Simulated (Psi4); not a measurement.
# DSD-PBEP86/def2-TZVPP (density fitting for correlation) run of H2O2 (hydrogen peroxide)

What is the vertical ionisation energy of H2O2 (hydrogen peroxide) at DSD-PBEP86/def2-TZVPP (density fitting for correlation)? 

The results are computed with Psi4 1.11.

**What is known from experiment.**

Hydrogen peroxide is a twisted chain in which a single O–O bond joins two hydroxyl groups turned out of a common plane. In the gas the O–O bond is 1.4518 ± 0.0006 Å long and the O–H bond 0.962 ± 0.001 Å, with an H–O–O angle of 100.0 ± 0.1° and a dihedral angle of 113.7 ± 0.2° [2]. These are equilibrium parameters, fitted to the rotational constants of HOOH, HOOD and DOOD after coupled-cluster corrections for vibration [2]. They can be compared directly with a computed minimum, though they are not wholly independent of theory.

The measured rotational constants describe the vibrating molecule. For the ground state of HOOH, A, B and C are 301730.35, 26168.41 and 25158.11 MHz, and for DOOD 165084.51, 23328.73 and 22018.50 MHz, all quoted from earlier work [2]. Vibrational averaging places them below the constants of the static equilibrium structure, so a calculation at the minimum should give larger ones.

The two hydroxyl groups can also tunnel through the trans barrier between mirror-image forms, which splits the ground state. In HOOD, studied by submillimetre and far-infrared spectroscopy in a flowing gas of mixed isotopologues at room temperature, the splitting is 173461.54 ± 0.02 MHz [2], or roughly 6 cm⁻¹. The fit includes interaction between the two sublevels and gives each its own constants: A, B and C are 212836.71, 24848.38 and 23397.99 MHz in the lower, and 212665.34, 24812.97 and 23447.92 MHz in the upper, with fit uncertainties below 0.1 MHz [2]. A static calculation has no such splitting; it appears only when the torsional motion is solved on the potential. It also depends strongly on isotope, and in HOOH is roughly twice as large.

The infrared bands belong to H₂O₂ in ices and are doubtful as frequencies of the free molecule. After electron-irradiated water ice had been warmed to 170 K and most of the water had sublimed, the residue showed the asymmetric bend at 1389 cm⁻¹, the symmetric bend at 1454 cm⁻¹ and their combination at 2848 cm⁻¹ [3]. In the crystalline water ice at 12 K the combination band lay at 2851 ± 2 cm⁻¹ and was about 45 cm⁻¹ wide [3]. Hydrogen bonding stiffens the bends, the asymmetric one most, and so puts them well above their gas-phase positions. H₂¹⁸O₂, formed at 10 K in an ice grown from acetylene, ¹⁸O₂ and hydrogen atoms, absorbed at 832 and 1384 cm⁻¹ in reflection–absorption spectra [1]; the lower band is probably the O–O stretch.

Sources

[1] "Formation of complex molecules in translucent clouds: Acetaldehyde, vinyl alcohol, ketene, and ethanol via nonenergetic processing of C2H2 ice" (2020, arXiv:2002.06971)
[2] "Accidental Interaction in the Torsional Spectrum of Singly Deuterated Hydrogen Peroxide HOOD" (2021, arXiv:2105.09186)
[3] "Formation of Hydrogen, Oxygen, and Hydrogen Peroxide in Electron Irradiated Crystalline Water Ice" (2005, arXiv:astro-ph/0511548)

The runs below aren't set against these values.

## 1. The system as given

H2O2 has 4 atoms, charge 0, and is taken as a singlet. As SMILES, `OO`. The shape is that of a PBE0-D4/def2-TZVP optimisation.

Bond lengths: O1–O2 1.426 Å, O1–H3 0.965 Å, O2–H4 0.965 Å. Angles: O1–O2–H4 101.1°, O2–O1–H3 101.1°.

## 2. A single-point energy at DSD-PBEP86/def2-TZVPP (density fitting for correlation)

calc.inp

```
memory 1.6 GB

molecule {
  0 1
  O
  O 1 1.425554
  H 1 0.964977 2 101.08665
  H 2 0.964981 1 101.08205 3 113.39133
  symmetry c1
  no_reorient
  no_com
}

set puream true
set e_convergence 1e-09
set d_convergence 1e-08
set scf_type pk
set dft_radial_points 99
set dft_spherical_points 590
set num_frozen_docc 2

energy("dsd-pbep86/def2-TZVPP")
print_variables()
```

Launch:

```
$ psi4 calc.inp calc.out -n 1
```

calc.out, cut to the lines that bear on the results:

```text
[...]
  Running in c1 symmetry.
[...]
  Nuclear repulsion =   37.283116946774129
[...]
  Multiplicity = 1
[...]
  Nalpha       = 9
  Nbeta        = 9
[...]
    Number of basis functions: 90
[...]
   @RKS iter   1:  -151.08663808838759   -6.17765e-01   4.06193e-03 ADIIS/DIIS
[...]
   @RKS iter  11:  -151.13943378819258   -1.10845e-12   9.83478e-09 DIIS
[...]
    Orbital Energies [Eh]
    ---------------------
    Doubly Occupied:
       1A    -20.124185     2A    -20.123965     3A     -1.368599
       4A     -1.106312     5A     -0.661519     6A     -0.643562
       7A     -0.557826     8A     -0.453118     9A     -0.416868
[...]
  @RKS Final Energy:  -151.13943378819258
   => Energetics <=
    Nuclear Repulsion Energy =             37.2831169467741290
    One-Electron Energy =                -282.3015568172950793
    Two-Electron Energy =                  98.9619095504424990
    DFT Exchange-Correlation Energy =      -5.0829034681141376
    Empirical Dispersion Energy =           0.0000000000000000
    VV10 Nonlocal Energy =                  0.0000000000000000
    Total Energy =                       -151.1394337881925765
[...]
 Multipole Moments:
 ------------------------------------------------------------------------------------
     Multipole            Electronic (a.u.)      Nuclear  (a.u.)        Total (a.u.)
 ------------------------------------------------------------------------------------
 L = 1.  Multiply by 2.5417464519 to convert [e a0] to [Debye]
 Dipole X            :          0.1506721           -0.7662648           -0.6155927
 Dipole Y            :         -0.0989777            0.5034083            0.4044307
 Dipole Z            :          0.0000324           -0.0000663           -0.0000339
 Magnitude           :                                                    0.7365586
[...]
```

Run time: 16 s. Hardware: 1 thread of AMD EPYC 7R43 (Zen 3), shared host; peak memory 0.88 GiB.

## 3. The doublet cation, same level

input.json

```json
{
  "schema_name": "qcschema_input",
  "schema_version": 1,
  "molecule": {
    "schema_name": "qcschema_molecule",
    "schema_version": 2,
    "symbols": ["O", "O", "H", "H"],
    "geometry": [-0.91991868, -1.09811985, 0.05782562, 0.09127377, 1.37647651, 0.39098434, 0.35224495, -2.11082408, 0.88325799, 0.47639996, 1.8326564, -1.33206795],
    "molecular_charge": 1,
    "molecular_multiplicity": 2,
    "fix_symmetry": "c1",
    "fix_com": true,
    "fix_orientation": true
  },
  "driver": "energy",
  "model": {
    "method": "dsd-pbep86",
    "basis": "def2-TZVPP"
  },
  "keywords": {
    "reference": "uks",
    "puream": true,
    "e_convergence": 1e-09,
    "d_convergence": 1e-08,
    "scf_type": "pk",
    "dft_radial_points": 99,
    "dft_spherical_points": 590,
    "num_frozen_docc": 2,
    "maxiter": 100
  }
}
```

Launch:

```
$ psi4 --qcschema input.json -n 1 --memory 1600MB
```

stdout, cut to the lines that bear on the results:

```text
[...]
  Running in c1 symmetry.
[...]
  Nuclear repulsion =   37.283118750301384
[...]
  Multiplicity = 2
[...]
  Nalpha       = 9
  Nbeta        = 8
[...]
    Number of basis functions: 90
[...]
   @UKS iter   1:  -150.67695161579101   -2.08078e-01   3.26117e-03 ADIIS/DIIS
[...]
   @UKS iter  13:  -150.71988631327227   -3.41061e-12   7.66827e-09 DIIS
[...]
   @S^2 Observed:                7.641115138E-01
[...]
    Orbital Energies [Eh]
    ---------------------
    Alpha Occupied:
       1A    -20.584305     2A    -20.584071     3A     -1.803245
       4A     -1.538804     5A     -1.086253     6A     -1.049091
       7A     -0.992441     8A     -0.888083     9A     -0.871797
    Alpha Virtual:
      10A     -0.226263    11A     -0.158544    12A     -0.106514
      13A      0.178554    14A      0.186353    15A      0.191478
      16A      0.208795    17A      0.242719    18A      0.269446
      19A      0.321502    20A      0.341758    21A      0.391306
      22A      0.454905    23A      0.484546    24A      0.533363
      25A      0.603120    26A      0.695137    27A      1.021870
[...]
  @UKS Final Energy:  -150.71988631327227
   => Energetics <=
    Nuclear Repulsion Energy =             37.2831187503013837
    One-Electron Energy =                -274.9991966502941523
    Two-Electron Energy =                  91.9533536117347410
    DFT Exchange-Correlation Energy =      -4.9571620250142612
    Empirical Dispersion Energy =           0.0000000000000000
    VV10 Nonlocal Energy =                  0.0000000000000000
    Total Energy =                       -150.7198863132722977
[...]
 Multipole Moments:
 ------------------------------------------------------------------------------------
     Multipole            Electronic (a.u.)      Nuclear  (a.u.)        Total (a.u.)
 ------------------------------------------------------------------------------------
 L = 1.  Multiply by 2.5417464519 to convert [e a0] to [Debye]
 Dipole X            :          6.1032176           -5.8005144            0.3027032
 Dipole Y            :         -2.0502719            1.9486856           -0.1015863
 Dipole Z            :         -3.3056049            3.1416697           -0.1639352
 Magnitude           :                                                    0.3589202
[...]
```

The result, in JSON:

```text
{
 "driver": "energy",
 "model": {
  "method": "dsd-pbep86",
  "basis": "def2-TZVPP"
 },
 "success": true,
 "return_result": -150.97701531823378,
 "properties": {
  "calcinfo_nbasis": 90,
  "calcinfo_nmo": 90,
  "calcinfo_nalpha": 9,
  "calcinfo_nbeta": 8,
  "calcinfo_natom": 4,
  "nuclear_repulsion_energy": 37.283118750301384,
  "return_energy": -150.97701531823378,
  "scf_one_electron_energy": -274.99919665029415,
  "scf_two_electron_energy": 91.95335361173474,
  "scf_xc_energy": -4.957162025014261,
  "scf_dipole_moment": [0.30270318877777047, -0.10158626752872979, -0.1639351792320456],
  "scf_total_energy": -150.71988631327227,
  "scf_iterations": 13
 }
}
```

Wall time 25 s (1 thread of AMD EPYC 7R43 (Zen 3), shared host); peak memory 0.88 GiB.

## 4. Outcome

Level: DSD-PBEP86/def2-TZVPP (density fitting for correlation), 2 core orbitals frozen.

```
                                                                quantity          value
                                              singlet H2O2: total energy  -151.39744 Eh
                         singlet H2O2: HOMO energy (SCF part's orbitals)      -11.34 eV
                         singlet H2O2: LUMO energy (SCF part's orbitals)        2.64 eV
                       singlet H2O2: HOMO–LUMO gap (SCF part's orbitals)       13.98 eV
                                            doublet cation: total energy  -150.97702 Eh
doublet cation: HOMO energy (SCF part's orbitals) (highest over α and β)      -21.12 eV
 doublet cation: LUMO energy (SCF part's orbitals) (lowest over α and β)      -11.61 eV
                                                    doublet cation: ⟨S²⟩          0.764
                      vertical ionisation energy (to the doublet cation)      11.440 eV
```

**Reading.** Removing an electron at fixed nuclei costs 11.44 eV (1104 kJ/mol). −ε(HOMO) before ionisation, 11.34 eV, is 0.10 eV below this ionisation energy.
